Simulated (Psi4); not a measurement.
**TPSS/def2-SVPD run of C2H4O (acetaldehyde)**

What is the vertical electron affinity of C2H4O (acetaldehyde) at TPSS/def2-SVPD? 

The calculation is run with Psi4 1.11.

6 further runs of the same task are left out: 4 that didn't finish, 2 set aside as unsound or not needed. Runs told in other sessions of the task aren't counted.

**The experiment to reproduce.**

NIST CCCBDB quotes, for the gas: dipole moment 2.69 D.

How close the calculation comes is told below.

## 1. Starting point

C2H4O has 7 atoms, charge 0, and is taken as a singlet. SMILES: `CC=O`. The shape is that of a PBE0-D4/def2-TZVP optimisation.

Bond lengths: C1–C2 1.494 Å, C2–O3 1.200 Å, C1–H4 1.095 Å, C1–H5 1.089 Å, C1–H6 1.095 Å, C2–H7 1.113 Å. Angles: C1–C2–O3 124.8°, C1–C2–H7 115.0°, O3–C2–H7 120.2°, C2–C1–H4 109.4°, C2–C1–H5 110.9°, C2–C1–H6 109.4°, H4–C1–H5 110.2°, H4–C1–H6 106.5°, H5–C1–H6 110.2°.

## 2. The energy at TPSS/def2-SVPD

job.in

```
memory 2.2 GB

molecule {
  0 1
  C     -0.499870     0.318980    -0.256180
  C      0.667960    -0.423170     0.307880
  O      1.559240    -0.892950    -0.343730
  H     -1.426940    -0.181110     0.041630
  H     -0.436060     0.378160    -1.341720
  H     -0.535360     1.324010     0.176110
  H      0.671030    -0.523920     1.416030
  units angstrom
  symmetry c1
}

set {
  puream               true
  e_convergence        1e-09
  d_convergence        1e-08
  scf_type             pk
  dft_radial_points    99
  dft_spherical_points 590
}

energy_value, wavefunction = energy("tpss/def2-SVPD", return_wfn=True)
oeprop(wavefunction, "QUADRUPOLE", "MAYER_INDICES", "DIPOLE", title="TPSS")
```

Command:

```bash
$ psi4 -i job.in -o job.out -n 1
```

job.out:

```text
[...]
  Running in c1 symmetry.
[...]
  Nuclear repulsion =   69.998184062907569
[...]
  Multiplicity = 1
[...]
  Nalpha       = 12
  Nbeta        = 12
[...]
    Number of basis functions: 95
[...]
   @RKS iter   1:  -153.46315502820713   -1.70782e-01   8.11258e-03 DIIS/ADIIS
[...]
   @RKS iter  11:  -153.75131482016269   -9.18021e-12   4.17858e-09 DIIS
[...]
    Orbital Energies [Eh]
    ---------------------
    Doubly Occupied:
       1A    -18.904646     2A    -10.094700     3A    -10.019218
       4A     -0.978666     5A     -0.700520     6A     -0.533697
       7A     -0.439960     8A     -0.414147     9A     -0.397180
      10A     -0.365048    11A     -0.339467    12A     -0.222725
[...]
  @RKS Final Energy:  -153.75131482016269
   => Energetics <=
    Nuclear Repulsion Energy =             69.9981840629075691
    One-Electron Energy =                -346.3465875244015706
    Two-Electron Energy =                 143.4972343877848289
    DFT Exchange-Correlation Energy =     -20.9001457464535036
    Empirical Dispersion Energy =           0.0000000000000000
    VV10 Nonlocal Energy =                  0.0000000000000000
    Total Energy =                       -153.7513148201626905
[...]
 Multipole Moments:
 ------------------------------------------------------------------------------------
     Multipole            Electronic (a.u.)      Nuclear  (a.u.)        Total (a.u.)
 ------------------------------------------------------------------------------------
 L = 1.  Multiply by 2.5417464519 to convert [e a0] to [Debye]
 Dipole X            :          2.8723590           -3.7623327           -0.8899738
 Dipole Y            :         -1.6789294            2.1694872            0.4905579
 Dipole Z            :         -0.2527652            0.6630046            0.4102394
 Magnitude           :                                                    1.0959000
 L = 2.  Multiply by 1.3450342976 to convert [e a0^2] to [Debye ang]
 Quadrupole XX       :        -89.8540692           74.9809625          -14.8731066
 Quadrupole XY       :         42.0484303          -41.1980330            0.8503973
[...]
```

Wall time 60 s (1 thread of Intel Xeon Platinum 8259CL at 2.50GHz (Skylake/Cascade Lake), shared host); peak memory 1.2 GiB.

## 3. The doublet anion: energy and gradient at UTPSS/def2-SVPD

c2h4o.xyz

```xyz
7
C2H4O
C     -0.499870     0.318980    -0.256180
C      0.667960    -0.423170     0.307880
O      1.559240    -0.892950    -0.343730
H     -1.426940    -0.181110     0.041630
H     -0.436060     0.378160    -1.341720
H     -0.535360     1.324010     0.176110
H      0.671030    -0.523920     1.416030
```

run_ase.py

```python
import numpy as np
from ase.calculators.psi4 import Psi4
from ase.io import read

a = read('c2h4o.xyz')
calc = Psi4(atoms=a, method='tpss', basis='def2-SVPD', memory='2200MB', num_threads=1, charge=-1, multiplicity=2, label='psi4-calc', reference='uks')
calc.psi4.set_options({'puream': True, 'e_convergence': 1e-09, 'd_convergence': 1e-08, 'scf_type': 'pk', 'dft_radial_points': 99, 'dft_spherical_points': 590, 'maxiter': 100})
a.calc = calc

forces = a.get_forces()
print(f'energy: {a.get_potential_energy():.6f} eV')
print('forces / eV A^-1')
print(np.round(forces, 5))
```

Command:

```bash
$ python run_ase.py
```

psi4-calc.dat, cut to the lines that bear on the results:

```text
[...]
  Running in c1 symmetry.
[...]
  Nuclear repulsion =   69.998184062907569
[...]
  Multiplicity = 2
[...]
  Nalpha       = 13
  Nbeta        = 12
[...]
    Number of basis functions: 95
[...]
   @UKS iter   1:  -153.14569479836720    1.46678e-01   1.05686e-02 DIIS/ADIIS
[...]
   @UKS iter  30:  -153.69241310468936   -3.41061e-13   8.72574e-09 DIIS
[...]
   @S^2 Observed:                7.531151296E-01
[...]
  @UKS Final Energy:  -153.69241310468936
   => Energetics <=
    Nuclear Repulsion Energy =             69.9981840629075691
    One-Electron Energy =                -352.2906481512507071
    Two-Electron Energy =                 149.7541293381979415
    DFT Exchange-Correlation Energy =     -21.1540783545441542
    Empirical Dispersion Energy =           0.0000000000000000
    VV10 Nonlocal Energy =                  0.0000000000000000
    Total Energy =                       -153.6924131046893649
  UHF NO Occupations:
  HONO-2 :   11  A 1.9995404
  HONO-1 :   12  A 1.9993543
[...]
 Multipole Moments:
 ------------------------------------------------------------------------------------
     Multipole            Electronic (a.u.)      Nuclear  (a.u.)        Total (a.u.)
 ------------------------------------------------------------------------------------
 L = 1.  Multiply by 2.5417464519 to convert [e a0] to [Debye]
 Dipole X            :          3.7217833           -3.7623327           -0.0405495
 Dipole Y            :         -1.8180449            2.1694872            0.3514423
 Dipole Z            :         -0.6122397            0.6630046            0.0507649
 Magnitude           :                                                    0.3573976
[...]
  -Total Gradient:
     Atom            X                  Y                   Z
    ------   -----------------  -----------------  -----------------
       1       -0.013533879714    -0.008169691653    -0.010746548720
       2        0.070544762563    -0.056639926041    -0.065236017506
       3       -0.098921180170     0.060453874465     0.077049626963
       4        0.028925132626     0.008907379125    -0.001286749734
       5        0.000371105738    -0.001220098342     0.009459807390
       6        0.006180637537    -0.006446597075     0.002774122245
       7        0.006435385334     0.003113928180    -0.012011572309
[...]
```

Standard output:

```text
energy: -4182.183582 eV
forces / eV A^-1
[[ 0.69594  0.4201   0.55261]
 [-3.62756  2.91254  3.35457]
 [ 5.08673 -3.10866 -3.96205]
 [-1.48739 -0.45804  0.06617]
 [-0.01908  0.06274 -0.48644]
 [-0.31782  0.3315  -0.14265]
 [-0.33092 -0.16012  0.61766]]
```

Run time: 4 min. Hardware: 1 thread of Intel Xeon Platinum 8259CL at 2.50GHz (Skylake/Cascade Lake), shared host; peak memory 1.2 GiB.

## 4. What came out

At TPSS/def2-SVPD:

| quantity | value |
| --- | --- |
| singlet C2H4O: total energy | -153.75131 Eh |
| singlet C2H4O: dipole moment | 2.79 D |
| singlet C2H4O: HOMO energy | -6.06 eV |
| singlet C2H4O: LUMO energy | -1.79 eV |
| singlet C2H4O: HOMO–LUMO gap | 4.27 eV |
| doublet anion: total energy | -153.69241 Eh |
| doublet anion: HOMO energy (highest over α and β) | 4.44 eV |
| doublet anion: LUMO energy (lowest over α and β) | 4.67 eV |
| doublet anion: ⟨S²⟩ | 0.753 |
| doublet anion: largest force on an atom | 7.158 eV/Å |
| vertical electron affinity (to the doublet anion) | -1.603 eV |

What this shows: The anion lies 1.60 eV (37 kcal/mol) above the neutral: the electron isn't bound at this level, and such a value depends on the basis. At TPSS/def2-SVPD: Experiment gives 2.69 D for the dipole moment (NIST CCCBDB), so the computed value is 0.10 D (4 %) too high. The HOMO (doublet anion) lies at positive energy, 4.44 eV, from the functional's self-interaction, a short basis or an electron that isn't bound; only total energies against the neutral tell.
